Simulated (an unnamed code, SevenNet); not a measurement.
Rock-salt SnTe (cubic form, which distorts at low temperature), enthalpy of formation

Reference value: -0.315 ± 0.004 eV/atom (measured, 298 K, copied from a table, unchecked, not corrected to a static lattice; as tabulated in Wang et al. (2021), doi:10.1038/s41598-021-94550-5).

Problem. What do SevenNet-0, LDA, PBE, PBE-D3(BJ), PBE-D4, r²SCAN-D4, PBE0 give, and how far is each from the reference?

Solution. 
```tsv
level (code)	value (eV/atom)	difference (eV/atom)
SevenNet-0	-0.329	-0.014
LDA (unnamed code)	-0.272	+0.043
PBE (unnamed code)	-0.308	+0.007
PBE-D3(BJ) (unnamed code)	-0.289	+0.026
PBE-D4 (unnamed code)	-0.288	+0.027
r²SCAN-D4 (unnamed code)	-0.322	-0.007
PBE0 (unnamed code)	-0.331	-0.016
```

Any of these levels can be the nearest once the reference is moved by up to 0.100 eV/atom (a margin picked here for doubts on the reference and the settings, and for temperature and zero-point motion) and values within 0.010 eV/atom count as equal.

The reference isn't brought to a static lattice, while the calculations are for one, so the differences are not the levels' errors alone.  Density-functional levels without +SOC have no spin–orbit coupling, which shifts binding energies of heavy elements. LDA, PBE, PBE-D3(BJ), PBE-D4, r²SCAN-D4, PBE0: symmetry holds this phase in the static calculation, where it need not be a minimum. Each level is taken at its own relaxed cell, with β-Sn and trigonal Te as the elemental references. The PBE-D3(BJ) and PBE-D4 runs warned that a distance in the relaxed geometry lies near a switch of the dispersion term, which can move the cell. The unnamed code's density-functional and Hartree–Fock values are scalar-relativistic unless marked +SOC, with PAW data made under PBE.

Machine-learned potentials (SevenNet-0) are trained on DFT data: a solid inside that data is no test of them.

Differences are worked out from the printed values.

The unnamed code is an electronic-structure program.
